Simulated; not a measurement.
**SnSe: computed property card**

SnSe:
```
CELL_PARAMETERS angstrom
     11.51219     0.00000     0.00000
      0.00000     4.17434     0.00000
      0.00000     0.00000     4.37092
ATOMIC_POSITIONS crystal
  Sn 0.61870 0.75000 0.40758
  Sn 0.38130 0.25000 0.59242
  Sn 0.88130 0.25000 0.90758
  Sn 0.11870 0.75000 0.09242
  Se 0.14263 0.25000 0.52265
  Se 0.85737 0.75000 0.47735
  Se 0.35737 0.75000 0.02265
  Se 0.64263 0.25000 0.97735
```

Space group Pnma (No. 62); conventional cell a = 11.512 Å, b = 4.174 Å, c = 4.371 Å, α = 90.00°, β = 90.00°, γ = 90.00°.

Method: the unnamed program at the PBE+D3(BJ) level (PAW). Structure relaxed to zero pressure with the same functional. Other levels are named where they apply.

### Cell and energy

```
Item                                                          Result
-----------------------------------------------------  -------------
Volume per atom                                             26.26 Å³
Density                                                   6.25 g/cm³
Formation energy from the elements (no fitted shifts)  -0.46 eV/atom
```

### Electronic structure

```
Property                                                                                                                                                                    Value
------------------------------------------------  -------------------------------------------------------------------------------------------------------------------------------
Band gap                                                                                                                                                       0.43 eV (indirect)
Valence-band maximum                                                     on the Γ–Z line, 70 % of the way from Γ (k = 0.000, 0.000, 0.352 in fractions of the reciprocal vectors)
Conduction-band minimum                           on the Y–Γ line, 35 % of the way from Y (k = 0.000, 0.327, 0.000 in fractions of the reciprocal vectors) (2 equivalent valleys)
Smallest direct gap on the standard path                                                                                                                                  0.53 eV
Electron effective mass                                                                                                                    0.063, 0.13, 3.2 mₑ (principal values)
Electron effective mass with spin–orbit coupling                                                                                           0.064, 0.13, 1.1 mₑ (principal values)
Hole effective mass                                                                                                                        0.13, 0.24, 0.55 mₑ (principal values)
Hole effective mass with spin–orbit coupling                                                                                               0.13, 0.24, 0.51 mₑ (principal values)
Gap with spin–orbit coupling                                                                                                                                              0.39 eV
```

Measured values beside these (the calculation is for a static lattice, so differences also hold thermal and zero-point effects unless the basis says static lattice):

```tsv
quantity	measured	PBE+D3(BJ)	basis and source
gap (eV)	0.91	0.43 (0.39 with spin–orbit coupling)	compiled measured gap; kind and temperature not stated; temperature not stated; as given in Manish Kothakonda, Aaron D. Kaplan, Eric B. Isaacs et al., ACS Materials Au (2022), arXiv:2208.02841
```

The PBE+D3(BJ) relaxation kept the symmetry of its start. The references are the lowest solids computed at this level, not always the standard phases. Spin–orbit coupling is left out wherever it is not named.

Potentials: the earlier of the program's two PAW sets.
